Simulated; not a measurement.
**Question.** CdF2 (fluorite, Fm-3m) is relaxed with r²SCAN in a plane-wave PAW code. What lattice parameters of the conventional cell result?

**Answer.** a = 5.388 Å.

**Question.** Is it a metal or does it have a gap at this level?

**Answer.** A gap of 3.79 eV, indirect.

Measured, for comparison: gap (eV) 7.80 [indirect W–Γ; temperature not stated; as given in Giancarlo Cappellini, Jürgen Furthmüller, Emiliano Cadelano et al., Physical Review B (2013), arXiv:1302.2571] against 3.79. The calculation is for a static lattice.

The r²SCAN relaxation kept the symmetry of its start; phonons on a q-mesh show no instability. Spin–orbit coupling is left out.

Potentials: the later of the program's two PAW sets.
